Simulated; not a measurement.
## How far a parabola holds: energy against volume of zinc-blende AlSb

System: zinc-blende AlSb. Method: PBEsol-D3(BJ) (PAW). Settings: plane-wave cutoff 520 eV, 10×10×10 k mesh, Fermi–Dirac smearing 0.01 eV, scalar-relativistic PAW data made under PBE. The cell has no free parameter but its volume, all volumes share cutoff and mesh, and the runs aren't spin-polarised. Energies are free energies at the run's smearing, counted from the lowest row; static lattice.

| V (Å³/atom) | E (meV/atom) |
|---|---|
| 26.597 | ? |
| 27.163 | 8.82 |
| 27.729 | 2.13 |
| 28.295 | 0.00 |
| 28.861 | 1.97 |
| 29.427 | 7.62 |

Fit E of the 5 rows that show it with a parabola. With u = V - 28.3, the rows have u = -1.1370, -0.5710, -0.0050, 0.5610, 1.1270. Least squares gives E = -0.006 - 0.3881·u + 6.4170·u². Residuals (row less fit): 0.089, -0.178, 0.004, 0.174, -0.087; standard error 0.197 (degrees of freedom: 2). The fitted curve has its minimum at V = 28.3, where E = -0.01. Its curvature is d²E/dV² = 2 × 6.4170 meV/Å⁶, so B = V0·d²E/dV² × 0.1602 = 58.3 GPa.

### Question
Estimate the missing E (V = 26.597); what did the run itself give?

### Answer
u = -1.7030, so E = -0.006 - 0.3881 × (-1.7030) + 6.4170 × (-1.7030)² = 19.266 meV/atom. The calculation gives 20.58 meV/atom, 1.314 meV/atom above the prediction (6.4 % of the range of E in the table). The row lies outside the fitted rows, so this is an extrapolation. From the scatter of the fitted rows alone, a prediction at this place has a standard error of 0.466 meV/atom, so the miss is 2.8 times that.

The residuals are curvature that a parabola lacks, not noise. A solid that stiffens under compression and softens on expansion lies above the parabola at the compressed end and under it at the expanded end, as this row does. A third-order Birch-Murnaghan fit to the whole scan has B0 = 57.9 GPa. Only scans are tabulated whose curvature falls smoothly with volume, and where the parabola meets the shown rows within 5 % of their range and misses the end by 0.1 meV or more.

Measured, for comparison: bulk modulus 58.2 GPa (temperature not stated, not corrected to a static lattice; as tabulated in Toher et al. (2017), arXiv:1611.05714). Computed less measured: bulk modulus -0.5 %.

Spin–orbit coupling is not included.

The program is an electronic-structure code.
